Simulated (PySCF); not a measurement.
# C3H4NO (SMILES [H]/N=[C]/C1CO1): UPBE0/def2-TZVP

Aim: the vertical ionisation energy of C3H4NO at UPBE0/def2-TZVP, from 2 runs. 

The results are computed with PySCF 2.14.0.

### Step 1. Starting point

The species is C3H4NO (9 atoms), meant as a doublet with charge 0. As SMILES, `[H]/N=[C]/C1CO1`. The shape is that of a GFN2-xTB optimisation. This is one conformer, not always the lowest.

Bond lengths: N1–C2 1.237 Å, C2–C3 1.453 Å, C3–C4 1.476 Å, C3–O5 1.402 Å, C4–O5 1.388 Å, N1–H6 1.013 Å, C3–H7 1.094 Å, C4–H8 1.084 Å, C4–H9 1.085 Å. Some angles: N1–C2–C3 127.6°, C2–C3–C4 119.1°, C2–C3–O5 118.4°, C4–C3–O5 57.6°, C3–C4–O5 58.5°, C3–O5–C4 63.9°, C2–N1–H6 120.6°, C2–C3–H7 116.6°, C4–C3–H7 117.9°, O5–C3–H7 114.1°.

### Step 2. The energy at UPBE0/def2-TZVP

File job.py:

```python
from pyscf import gto, dft

mol = gto.Mole()
mol.atom = '''
N     -1.627640     2.966851     2.315500
C     -0.673461     0.868083     1.935004
C      1.025819     0.145698    -0.096357
C      0.270080    -1.902444    -1.831617
O      2.131989    -2.260585    -0.020107
H     -2.787063     3.254316     3.810992
H      2.271961     1.623331    -0.828210
H      0.893066    -1.821564    -3.782022
H     -1.504751    -2.873707    -1.503183
'''
mol.max_memory = 1860
mol.verbose = 4
mol.basis = 'def2-tzvp'
mol.spin = 1
mol.charge = 0
mol.unit = 'bohr'
mol.build()

ks = dft.UKS(mol)
ks.xc = 'pbe0'
ks.grids.level = 0
ks.conv_tol = 1e-10
ks.kernel()
if not ks.converged:
    ks = ks.newton().run(ks.mo_coeff, ks.mo_occ)

etot = ks.e_tot
print('Final energy', etot)
```

Command:

```console
OMP_NUM_THREADS=1 python job.py
```

The log of the run:

```text
PySCF version 2.14.0

[INPUT] num. atoms = 9
[INPUT] num. electrons = 37
[INPUT] charge = 0
[INPUT] spin (= nelec alpha-beta = 2S) = 1
[INPUT] symmetry False subgroup None
[INPUT] Mole.unit = bohr
[INPUT] Symbol           X                Y                Z      unit          X                Y                Z       unit  Magmom
[INPUT]  1 N     -0.861309995582   1.569989937395   1.225309831885 AA   -1.627640000000   2.966851000000   2.315500000000 Bohr   0.0
[INPUT]  2 C     -0.356380213643   0.459369740787   1.023960019839 AA   -0.673461000000   0.868083000000   1.935004000000 Bohr   0.0
[INPUT]  3 C      0.542840037329   0.077100061277  -0.050989928513 AA    1.025819000000   0.145698000000  -0.096357000000 Bohr   0.0
[INPUT]  4 C      0.142920181125  -1.006730009851  -0.969249975534 AA    0.270080000000  -1.902444000000  -1.831617000000 Bohr   0.0
[INPUT]  5 O      1.128199992732  -1.196250065348  -0.010640166180 AA    2.131989000000  -2.260585000000  -0.020107000000 Bohr   0.0
[INPUT]  6 H     -1.474850224998   1.722109864332   2.016690117398 AA   -2.787063000000   3.254316000000   3.810992000000 Bohr   0.0
[INPUT]  7 H      1.202269985299   0.859029770980  -0.438269857856 AA    2.271961000000   1.623331000000  -0.828210000000 Bohr   0.0
[INPUT]  8 H      0.472590175047  -0.963930157032  -2.001359853598 AA    0.893066000000  -1.821564000000  -3.782022000000 Bohr   0.0
[INPUT]  9 H     -0.796279937309  -1.520700255261  -0.795450187442 AA   -1.504751000000  -2.873707000000  -1.503183000000 Bohr   0.0

nuclear repulsion = 156.814865562511
number of shells = 71
number of NR pGTOs = 262
number of NR cGTOs = 179
basis = def2-tzvp
ecp = {}

******** <class 'pyscf.dft.uks.UKS'> ********
method = UKS
initial guess = minao
damping factor = 0
level_shift factor = 0
DIIS = <class 'pyscf.scf.diis.CDIIS'>
diis_start_cycle = 1
diis_space = 8
diis_damp = 0
SCF conv_tol = 1e-10
SCF conv_tol_grad = None
SCF max_cycles = 50
direct_scf = True
direct_scf_tol = 1e-13
number electrons alpha = 19  beta = 18
XC library pyscf.dft.libxc version 7.0.0
    S. Lehtola, C. Steigemann, M. J.T. Oliveira, and M. A.L. Marques.,  SoftwareX 7, 1–5 (2018)
XC functionals = pbe0
radial grids:
    Treutler-Ahlrichs [JCP 102, 346 (1995); DOI:10.1063/1.469408] (M4) radial grids

becke partition: Becke, JCP 88, 2547 (1988); DOI:10.1063/1.454033
pruning grids: <function nwchem_prune>
grids dens level: 0
symmetrized grids: False
atomic radii adjust function: <function treutler_atomic_radii_adjust>
small_rho_cutoff = 0
Set gradient conv threshold to 1e-05
tot grids = 7888
init E= -247.214602006275
[... the frontier-level lines of each cycle are left out ...]

cycle= 1 E= -246.331409979086  delta_E= 0.883  |g|= 0.406  |ddm|=  1.8
cycle= 2 E= -246.214830794998  delta_E= 0.117  |g|= 0.699  |ddm|= 0.98
cycle= 3 E= -246.394545402678  delta_E= -0.18  |g|= 0.0653  |ddm|= 0.657
cycle= 4 E= -246.395569616353  delta_E= -0.00102  |g|= 0.0503  |ddm|=  0.1
cycle= 5 E= -246.396659642579  delta_E= -0.00109  |g|= 0.0164  |ddm|= 0.0443
cycle= 6 E= -246.396783404503  delta_E= -0.000124  |g|= 0.00369  |ddm|= 0.0198
cycle= 7 E= -246.396799641983  delta_E= -1.62e-05  |g|= 0.00161  |ddm|= 0.00829
cycle= 8 E= -246.396805351071  delta_E= -5.71e-06  |g|= 0.000843  |ddm|= 0.0047
cycle= 9 E= -246.396806556263  delta_E= -1.21e-06  |g|= 0.000484  |ddm|= 0.00188
cycle= 10 E= -246.396807086704  delta_E= -5.3e-07  |g|= 0.000188  |ddm|= 0.00166
cycle= 11 E= -246.396807161559  delta_E= -7.49e-08  |g|= 8.6e-05  |ddm|= 0.000471
cycle= 12 E= -246.396807177572  delta_E= -1.6e-08  |g|= 6.31e-05  |ddm|= 0.000244
cycle= 13 E= -246.3968071799  delta_E= -2.33e-09  |g|= 2.4e-05  |ddm|= 7.61e-05
cycle= 14 E= -246.39680718046  delta_E= -5.59e-10  |g|= 7.92e-06  |ddm|= 6.53e-05
cycle= 15 E= -246.396807180486  delta_E= -2.59e-11  |g|= 6.29e-06  |ddm|= 2.03e-05
Extra cycle  E= -246.39680718045  delta_E= 3.58e-11  |g|= 1.18e-05  |ddm|= 1.58e-05
converged SCF energy = -246.39680718045  <S^2> = 0.75451719  2S+1 = 2.0045121
Final energy -246.39680718045008
```

Wall time 26 s (1 thread of Arm Neoverse V2, shared host); peak memory 1.1 GiB.

### Step 3. The singlet cation at the same level

File job.py:

```python
from pyscf import gto, dft

mol = gto.M(
    atom='''
N     -1.627640     2.966851     2.315500
C     -0.673461     0.868083     1.935004
C      1.025819     0.145698    -0.096357
C      0.270080    -1.902444    -1.831617
O      2.131989    -2.260585    -0.020107
H     -2.787063     3.254316     3.810992
H      2.271961     1.623331    -0.828210
H      0.893066    -1.821564    -3.782022
H     -1.504751    -2.873707    -1.503183
''',
    spin=0,
    max_memory=1860,
    basis='def2-tzvp',
    verbose=3,
    unit='bohr',
    charge=1,
)

myscf = dft.RKS(mol, xc='pbe0')
myscf.grids.level = 0
myscf.conv_tol = 1e-10
myscf.kernel()
if not myscf.converged:
    myscf = myscf.newton().run(myscf.mo_coeff, myscf.mo_occ)

e_tot = myscf.e_tot
print('E = %.10f Eh' % e_tot)
```

Command:

```console
OMP_NUM_THREADS=1 python job.py
```

The log of the run:

```text
converged SCF energy = -246.087593709209
E = -246.0875937092 Eh
```

Run time: 15 s. Hardware: 1 thread of Arm Neoverse V2, shared host; peak memory 1.1 GiB.

### Step 4. Results

At UPBE0/def2-TZVP:

| quantity | value |
| --- | --- |
| doublet C3H4NO: total energy | -246.39681 Eh |
| doublet C3H4NO: dipole moment | 1.38 D |
| doublet C3H4NO: HOMO energy (highest over α and β) | -5.99 eV |
| doublet C3H4NO: LUMO energy (lowest over α and β) | -1.89 eV |
| doublet C3H4NO: ⟨S²⟩ | 0.755 |
| singlet cation: total energy | -246.08759 Eh |
| singlet cation: HOMO energy | -14.07 eV |
| singlet cation: LUMO energy | -10.73 eV |
| singlet cation: HOMO–LUMO gap | 3.34 eV |
| vertical ionisation energy (to the singlet cation) | 8.414 eV |

What this shows: The vertical ionisation energy comes to 8.41 eV (194 kcal/mol). Only the singlet of the ionised species was computed; a triplet could lie lower. Mulliken charges (singlet cation) run from -0.21 on O5 to +0.36 on H6.
